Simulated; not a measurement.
Given:

CdO:
Space group Fm-3m (No. 225); a = 4.768 Å, b = 4.768 Å, c = 4.768 Å, α = 90.00°, β = 90.00°, γ = 90.00°

```tsv
atom	site	symmetry	x	y	z
Cd	4a	m-3m	0.0000	0.0000	0.0000
O	4b	m-3m	0.5000	0.5000	0.5000
```
(The calculation used a cell of 2 atoms; values per cell refer to that cell.)

This is the PBE-relaxed structure.

### Question
All from the unnamed program at the PBE level (PAW), unless another level is named. Predict the electronic character.

### Answer
metallic (no gap).

### Question
And the formation energy from the elements (no fitted shifts)?

### Answer
-1.00 eV/atom.

### Question
And the density of states at the Fermi level?

### Answer
0.06 states/eV per atom (mean over ±0.08 eV).

The PBE relaxation kept the symmetry of its start. The volume moved by 16 % from the start of the relaxation. The measured gap is 0.84 eV (lower of two indirect gaps; 0 K or low temperature; 100 K; as given in E. Menéndez-Proupin, G. Gutiérrez, E. Palmero et al., Physical Review B (2004), arXiv:cond-mat/0405700), which this level misses. The references are the lowest solids computed at this level, not always the standard phases (solids in place of the gases). Scalar-relativistic: spin–orbit coupling is off unless named, which matters more the heavier the elements.

Potentials: the later of the program's two PAW sets.
